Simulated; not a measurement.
YN (rock salt): measured values beside static-lattice DFT from the program (plane waves, PAW), each functional on its own relaxed cell.

Basis and source of the measured values:
- a, V: temperature not stated; as given in G. Soto, M.G. Moreno-Armenta, A. Reyes-Serrato, Computational Materials Science (2007), arXiv:cond-mat/0703568
- ΔH_f: room temperature; 298 K; as given in Rico Friedrich, Stefano Curtarolo, The Journal of Chemical Physics (2024), arXiv:2310.18187

```tsv
quantity	measured	HSE06	PBE	r²SCAN
a (Å)	4.877	4.882	4.906	4.896
V (Å³/atom)	14.50	14.54	14.76	14.67
ΔH_f (eV/atom)	-1.55	–	-1.69	-1.97
```

Where the basis is not the static lattice, differences also hold thermal and zero-point effects, which the calculations leave out.

All cells were relaxed under the symmetry of their starts (and spin orders); stability against distortions was not tested throughout. Rows with no word on spin ran without spin polarisation. Spin–orbit coupling is left out wherever it is not named.

Potentials: the earlier of the program's two PAW sets. The files were generated under PBE; for other functionals the program regenerates the frozen cores, and for LDA and PBEsol the local potential too.

The program is a plane-wave DFT code.

Formation energies count from the lowest solids of the elements computed at the same level, not from gases.
